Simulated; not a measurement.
GaAs (zinc blende, space group No. 216), the unnamed program at the PBEsol level (PAW), all energies at zero smearing, with the estimated change up to a 700 eV cutoff added, with one set of potentials and settings (totals compare only within such a set). Cell of 2 atoms (1 Ga, 1 As): -8556.870 eV.

```csv
element,reference phase,E (eV/atom)
Ga,"Cmce, 4 atoms in the cell",-3743.2073
As,"R-3m, 2 atoms in the cell",-4813.0298
```

Formation energy per atom, worked out: (-8556.870 − 1×(-3743.2073) − 1×(-4813.0298))/2 = -0.317 eV/atom (-31 kJ per mol of atoms), at 0 K, without zero-point energy or fitted corrections.

Measured, for comparison: ΔH_f (eV/atom) -0.37 [room temperature; 298 K; as given in Yubo Zhang, Daniil A. Kitchaev, Julia Yang et al., npj Computational Materials (2018), doi:10.1038/s41524-018-0065-z] against -0.32. The calculation is for a static lattice.

Space group F-43m (zinc blende). Symmetry was held in the PBEsol relaxation. The references are the lowest solids computed at this level, not always the standard phases.

Potentials: the earlier of the program's two PAW sets. The files were generated under PBE; for other functionals the program regenerates the frozen cores, and for LDA and PBEsol the local potential too.
